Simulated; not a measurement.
**Property card for ZrS$_{2}$**

ZrS₂:
```cif
data_S2Zr
_chemical_formula_sum 'Zr1 S2'
_space_group_name_H-M_alt 'P-3m1'
_space_group_IT_number 164
_space_group_name_Hall '-P 3 2"'
_cell_length_a 3.59565
_cell_length_b 3.59565
_cell_length_c 5.65255
_cell_angle_alpha 90.000
_cell_angle_beta 90.000
_cell_angle_gamma 120.000
loop_
_atom_site_label
_atom_site_type_symbol
_atom_site_symmetry_multiplicity
_atom_site_Wyckoff_symbol
_atom_site_fract_x
_atom_site_fract_y
_atom_site_fract_z
_atom_site_occupancy
Zr1 Zr 1 a 0.00000 0.00000 0.00000 1
S1 S 2 d 0.33333 0.66667 0.25676 1
```

Space group P-3m1 (No. 164), CdI2 type; conventional cell a = b = 3.5957 Å, c = 5.6526 Å, α = β = 90.00°, γ = 120.00°.

Method: LDA (plane waves, PAW). Geometry: relaxed at this level of theory. Other levels are named where they apply.

Cell and energy:

Volume per atom: 21.10 Å³
Density: 4.08 g/cm³
Formation energy from the elements (no fitted shifts): -1.60 eV/atom

Electronic structure:

- Band gap = 0.47 eV (indirect)
- Valence-band maximum = at Γ
- Conduction-band minimum = at L (3 equivalent valleys)
- Smallest direct gap on the standard path = 1.29 eV
- Electron effective mass = 0.27, 0.55, 2.3 mₑ (principal values)
- Hole effective mass = 0.19, 21, 21 mₑ (principal values)

Mechanics:

* **Bulk modulus (Birch–Murnaghan fit)**: 32.2 GPa
* **Pressure derivative B′**: 11.7

Measured values beside these (the calculation is for a static lattice, so differences also hold thermal and zero-point effects unless the basis says static lattice):

```tsv
quantity	measured	LDA	basis and source
gap (eV)	1.70	0.47 (no spin–orbit coupling)	fundamental, indirect; temperature not stated; as given in Miłosz Rybak, Tomasz Woźniak, Magdalena Birowska et al., Nanomaterials (2022), arXiv:2210.12074
a (Å)	3.662	3.596	temperature not stated; as given in Torbjörn Björkman, The Journal of Chemical Physics (2014), arXiv:1406.2436
c (Å)	5.805	5.653	temperature not stated; as given in Torbjörn Björkman, The Journal of Chemical Physics (2014), arXiv:1406.2436
ΔH_f (eV/atom)	-1.96	-1.60	room temperature; 298 K; as given in Yubo Zhang, Daniil A. Kitchaev, Julia Yang et al., npj Computational Materials (2018), doi:10.1038/s41524-018-0065-z
```

The cell was relaxed with LDA under the symmetry of its start. No spin polarisation was allowed. A crystal of weakly bound layers computed without a dispersion correction: the cell and the soft elastic constants depend strongly on that. The references are the lowest solids computed at this level, not always the standard phases. Scalar-relativistic: spin–orbit coupling is off unless named, which matters more the heavier the elements.

Potentials: the later of the program's two PAW sets.
